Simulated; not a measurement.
Results of PBE (plane waves, PAW) for rock-salt TiN.

Numerical settings: plane-wave cutoff 520 eV, 22×22×22 k mesh, Fermi–Dirac smearing 0.05 eV, no spin polarisation, scalar-relativistic PAW data made under PBE.

Pressure at four volumes; x = ln(V/9.575 Å³). One pressure is withheld.

| V (Å³/atom) | x | P (GPa) |
|---|---|---|
| 9.000 | -0.0619 | 19.56 |
| 9.575 | 0.0000 | 0.00 |
| 9.958 | 0.0392 | -9.99 |
| 10.149 | 0.0582 | ? |

Q: Pass a parabola P(x) through the three rows shown, estimate the bulk modulus and its pressure derivative near zero pressure, and predict the withheld pressure.

A: Slopes between the rows: (0.00 − (19.56))/(0.0000 − (-0.0619)) = -315.99 and (-9.99 − (0.00))/(0.0392 − (0.0000)) = -254.85 GPa. Their difference over the span 0.1011 is c = 61.14/0.1011 = 604.7 GPa, so P(x) = 19.56 + (-315.99)(x − (-0.0619)) + 604.7 (x − (-0.0619))(x − (0.0000)). At the middle row B = −dP/dx = −[-315.99 + 604.7 × 0.0619] = 278.6 GPa, and B′ = dB/dP = 2c/B = 4.3. At x = 0.0582 the parabola gives -14.16 GPa; the run gives -14.25 GPa. The Birch–Murnaghan fit to the energies at all volumes has B0 = 277 GPa and B′ = 4.3.

Measured, for comparison: bulk modulus 288 GPa (temperature not stated, no zero-point or thermal correction; as tabulated in Krasnenko and Brik (2013), arXiv:1306.3139). Computed less measured: bulk modulus -3.8 %.

The program is a code for electronic structure.
